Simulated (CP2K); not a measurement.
# C2H8Si (dimethylsilane): HF/def2-SVP

Aim: the energy change on altering one bond length of C2H8Si (dimethylsilane) at HF/def2-SVP, from 2 runs. 

The results are computed with CP2K 2026.2.

1 further run of the same task is left out (it didn't finish).

**Experimental background.**

NIST CCCBDB quotes, for the gas: dipole moment 0.75 D.

The runs below are set against these values where they give the same quantity.

### 1 The structure to begin with

The species is C2H8Si (11 atoms), meant as a singlet with charge 0. As SMILES, `C[SiH2]C`. The coordinates come from a PBE0-D4/def2-TZVP relaxation.

Bond lengths: C1–Si2 1.872 Å, Si2–C3 1.872 Å, C1–H4 1.092 Å, C1–H5 1.093 Å, C1–H6 1.093 Å, Si2–H7 1.491 Å, Si2–H8 1.491 Å, C3–H9 1.093 Å, C3–H10 1.092 Å, C3–H11 1.093 Å. Some angles: C1–Si2–C3 111.5°, C1–Si2–H7 109.5°, C1–Si2–H8 109.5°, C3–Si2–H7 109.5°, C3–Si2–H8 109.5°, Si2–C1–H4 111.0°, Si2–C1–H5 110.9°, Si2–C1–H6 110.9°, Si2–C3–H9 110.9°, Si2–C3–H10 111.0°.

### 2 A single-point energy at HF/def2-SVP

The input, run.inp:

```
&GLOBAL
  PROJECT run
  RUN_TYPE ENERGY
  PRINT_LEVEL MEDIUM
&END GLOBAL
&FORCE_EVAL
  METHOD QS
  &DFT
    BASIS_SET_FILE_NAME ./def2_svp.basis
    POTENTIAL_FILE_NAME POTENTIAL
    &QS
      METHOD GAPW
      EPS_DEFAULT 1.0E-10
    &END QS
    &MGRID
      CUTOFF 280
      REL_CUTOFF 50
      NGRIDS 4
    &END MGRID
    ! isolated system
    &POISSON
      PERIODIC NONE
      POISSON_SOLVER MULTIPOLE
    &END POISSON
    &SCF
      SCF_GUESS ATOMIC
      EPS_SCF 1.0E-07
      MAX_SCF 150
      ADDED_MOS 10
      &DIAGONALIZATION
        ALGORITHM STANDARD
      &END DIAGONALIZATION
      &MIXING
        METHOD DIRECT_P_MIXING
        ALPHA 0.4
      &END MIXING
    &END SCF
    &XC
      &XC_FUNCTIONAL NONE
      &END XC_FUNCTIONAL
      &HF
        FRACTION 1
        &SCREENING
          EPS_SCHWARZ 1.0E-10
        &END SCREENING
        &MEMORY
          MAX_MEMORY 1050
        &END MEMORY
      &END HF
    &END XC
    &PRINT
      &MOMENTS
        PERIODIC F
        REFERENCE COM
        MAX_MOMENT 1
      &END MOMENTS
      &MO ON
        ENERGIES T
        OCCUPATION_NUMBERS T
        NDIGITS 6
        &EACH
          QS_SCF 0
        &END EACH
        ADD_LAST NUMERIC
      &END MO
      &LOWDIN ON
      &END LOWDIN
      &HIRSHFELD OFF
      &END HIRSHFELD
    &END PRINT
  &END DFT
  ! atoms, cell and kinds
  &SUBSYS
    &CELL
      ABC 11.1 10.2 10
      PERIODIC NONE
    &END CELL
    &COORD
      UNIT bohr
      C     -1.9845904     1.8277431    -1.2494869
      Si    -0.5843033    -1.2343691    -0.1655400
      C      2.5447052    -0.7413396     1.4091688
      H     -3.8093099     1.5248200    -2.1658151
      H     -0.7402057     2.7676929    -2.6036647
      H     -2.2769310     3.1084105     0.3441191
      H     -0.2643727    -2.9559096    -2.3736850
      H     -2.3528980    -2.4931157     1.6314006
      H      3.8894343     0.1421074     0.1141395
      H      3.3497285    -2.5360125     2.0359909
      H      2.3523311     0.4822581     3.0619232
    &END COORD
    &TOPOLOGY
      &CENTER_COORDINATES
      &END CENTER_COORDINATES
    &END TOPOLOGY
    &KIND C
      BASIS_SET def2-SVP
      POTENTIAL ALL
      LEBEDEV_GRID 194
      RADIAL_GRID 100
    &END KIND
    &KIND Si
      BASIS_SET def2-SVP
      POTENTIAL ALL
      LEBEDEV_GRID 194
      RADIAL_GRID 100
    &END KIND
    &KIND H
      BASIS_SET def2-SVP
      POTENTIAL ALL
      LEBEDEV_GRID 194
      RADIAL_GRID 100
    &END KIND
  &END SUBSYS
&END FORCE_EVAL
```

The run is started by

```bash
$ OMP_NUM_THREADS=1 cp2k.psmp -i run.inp > run.out 2>&1
```

Output:

```text
CP2K| version string:                                       CP2K version 2026.2
[...]
 GLOBAL| Method name                                                        CP2K
[...]
 GLOBAL| Run type                                                         ENERGY
[...]
 DFT| Spin restricted Kohn-Sham (RKS) calculation                            RKS
 DFT| Multiplicity                                                             1
[...]
 DFT| Charge                                                                   0
[...]
 QS| Method:                                                                GAPW
[...]
 QS| Density cutoff [a.u.]:                                                140.0
[...]
 QS| Relative density cutoff [a.u.]:                                        25.0
[...]
                             - Atoms:                                         11
[...]
                             - Spherical basis functions:                     86
[...]
 Number of electrons:                                                         34
[...]
     1 P_Mix/Diag. 0.40E+00    2.4     0.55839186      -369.9637660218 -3.70E+02
[...]
    15 DIIS/Diag.  0.52E-07    0.4     0.00000002      -369.1924198418 -3.41E-13
  *** SCF run converged in    15 steps ***
[...]
  Overlap energy of the core charge distribution:               0.00000497276531
  Self energy of the core charge distribution:               -195.16969215378512
  Core Hamiltonian energy:                                   -172.45574284875866
  Hartree energy:                                              54.00418165032586
  Exchange-correlation energy:                                  0.00000000000000
  Hartree-Fock Exchange energy:                               -33.60372959951670
[...]
                     Mulliken Population Analysis
 #  Atom  Element  Kind  Atomic population                           Net charge
       1     C        1          6.389219                             -0.389219
       2     Si       2         13.261921                              0.738079
       3     C        1          6.389201                             -0.389201
       4     H        3          0.936908                              0.063092
       5     H        3          0.941339                              0.058661
       6     H        3          0.941201                              0.058799
       7     H        3          1.160352                             -0.160352
       8     H        3          1.160311                             -0.160311
       9     H        3          0.941369                              0.058631
      10     H        3          0.936869                              0.063131
      11     H        3          0.941310                              0.058690
 # Total charge                             34.000000                  0.000000
[...]
  Dipole moment [Debye]
    X=  0.3173823E+00 Y=  0.6560921E+00 Z=  0.9027961E-01  Total=      0.7343969
 ENERGY| Total FORCE_EVAL ( QS ) energy [hartree]           -369.192419841821561
[...]
```

Wall time 9.3 s (1 thread of Arm Neoverse V2, shared host); peak memory 0.61 GiB.

### 3 The distorted shape at the same level

The input, molecule.xyz:

```xyz
11

C     -0.926435     0.425019    -1.335867
Si    -0.185435    -1.195381    -0.762267
C      1.470365    -0.934481     0.071033
H     -1.892035     0.264719    -1.820767
H     -0.267935     0.922419    -2.052467
H     -1.204900     1.644900     0.182100
H     -0.016135    -2.106381    -1.930767
H     -1.121335    -1.861481     0.188633
H      2.181965    -0.466981    -0.614267
H      1.896365    -1.884181     0.402733
H      1.368565    -0.286981     0.945633
```

The input, calc.inp:

```
&GLOBAL
    PROJECT_NAME calc
    RUN_TYPE ENERGY
    PRINT_LEVEL MEDIUM
&END

&FORCE_EVAL
    METHOD Quickstep
    &DFT
        BASIS_SET_FILE_NAME ./def2_svp.basis
        POTENTIAL_FILE_NAME POTENTIAL
        &QS
            METHOD GAPW
            EPS_DEFAULT 1.0E-10
        &END
        &MGRID
            CUTOFF 280
            REL_CUTOFF 50
            NGRIDS 4
        &END
        &POISSON
            PERIODIC NONE
            POISSON_SOLVER MULTIPOLE
        &END
        &SCF
            SCF_GUESS ATOMIC
            EPS_SCF 1.0E-07
            MAX_SCF 80
            ADDED_MOS 10
            &DIAGONALIZATION
                ALGORITHM STANDARD
            &END
            &MIXING
                METHOD DIRECT_P_MIXING
                ALPHA 0.4
            &END
        &END
        &XC
            &XC_FUNCTIONAL NONE
            &END
            &HF
                FRACTION 1
                &SCREENING
                    EPS_SCHWARZ 1.0E-10
                &END
                &MEMORY
                    MAX_MEMORY 1050
                &END
            &END
        &END
        &PRINT
            &MOMENTS
                PERIODIC F
                REFERENCE COM
                MAX_MOMENT 1
            &END
            &MO ON
                ENERGIES T
                OCCUPATION_NUMBERS T
                NDIGITS 6
                &EACH
                    QS_SCF 0
                &END
                ADD_LAST NUMERIC
            &END
            &LOWDIN ON
            &END
            &HIRSHFELD OFF
            &END
        &END
    &END
    &SUBSYS
        &CELL
            ABC 11.1 10.8 10
            PERIODIC NONE
        &END
        &TOPOLOGY
            COORD_FILE_NAME molecule.xyz
            COORD_FILE_FORMAT XYZ
            &CENTER_COORDINATES
            &END
        &END
        &KIND C
            BASIS_SET def2-SVP
            POTENTIAL ALL
            LEBEDEV_GRID 194
            RADIAL_GRID 100
        &END
        &KIND Si
            BASIS_SET def2-SVP
            POTENTIAL ALL
            LEBEDEV_GRID 194
            RADIAL_GRID 100
        &END
        &KIND H
            BASIS_SET def2-SVP
            POTENTIAL ALL
            LEBEDEV_GRID 194
            RADIAL_GRID 100
        &END
    &END
&END
```

The run is started by

```bash
$ OMP_NUM_THREADS=1 cp2k.psmp -i calc.inp -o calc.out
```

Output, shortened:

```text
CP2K| version string:                                       CP2K version 2026.2
[...]
 GLOBAL| Method name                                                        CP2K
[...]
 GLOBAL| Run type                                                         ENERGY
[...]
 DFT| Spin restricted Kohn-Sham (RKS) calculation                            RKS
 DFT| Multiplicity                                                             1
[...]
 DFT| Charge                                                                   0
[...]
 QS| Method:                                                                GAPW
[...]
 QS| Density cutoff [a.u.]:                                                140.0
[...]
 QS| Relative density cutoff [a.u.]:                                        25.0
[...]
                             - Atoms:                                         11
[...]
                             - Spherical basis functions:                     86
[...]
 Number of electrons:                                                         34
[...]
     1 P_Mix/Diag. 0.40E+00    2.4     0.54857309      -369.5722808801 -3.70E+02
[...]
    18 DIIS/Diag.  0.10E-06    0.5     0.00000004      -369.0511101289  5.68E-14
  *** SCF run converged in    18 steps ***
[...]
  Overlap energy of the core charge distribution:               0.00000415794994
  Self energy of the core charge distribution:               -195.16969215378512
  Core Hamiltonian energy:                                   -172.86124427982665
  Hartree energy:                                              54.37889640158507
  Exchange-correlation energy:                                  0.00000000000000
  Hartree-Fock Exchange energy:                               -33.39978215237422
[...]
                     Mulliken Population Analysis
 #  Atom  Element  Kind  Atomic population                           Net charge
       1     C        1          6.370851                             -0.370851
       2     Si       2         13.259536                              0.740464
       3     C        1          6.385899                             -0.385899
       4     H        3          0.908549                              0.091451
[...]
  Dipole moment [Debye]
    X=  0.5879130E+00 Y= -0.3161038E+00 Z= -0.8306148E+00  Total=      1.0655910
 ENERGY| Total FORCE_EVAL ( QS ) energy [hartree]           -369.051110128892844
[...]
```

It took 11 s on 1 thread of Arm Neoverse V2, shared host; peak memory 0.66 GiB.

### 4 Results

Level: HF/def2-SVP.

```
                                                         quantity          value
                                        first shape: total energy  -369.19242 Eh
                                       first shape: dipole moment         0.73 D
                                         first shape: HOMO energy      -12.06 eV
                                         first shape: LUMO energy        4.49 eV
                                       first shape: HOMO–LUMO gap       16.55 eV
                                    distorted shape: total energy  -369.05111 Eh
                                   distorted shape: dipole moment         1.07 D
                                     distorted shape: HOMO energy      -10.28 eV
                                     distorted shape: LUMO energy        1.76 eV
                                   distorted shape: HOMO–LUMO gap       12.04 eV
energy change with the C1–H6 bond stretched from 1.093 to 1.967 Å       3.845 eV
```

**Reading.** With the C1–H6 bond stretched from 1.093 to 1.967 Å the energy rises by 3.85 eV (371 kJ/mol). The first shape isn't relaxed at this level, so the change isn't measured from a minimum. A restricted reference can't describe the breaking bond well at this length. The measured dipole moment is 0.75 D (NIST CCCBDB); the computed value is 0.02 D (2.1 %) too low.
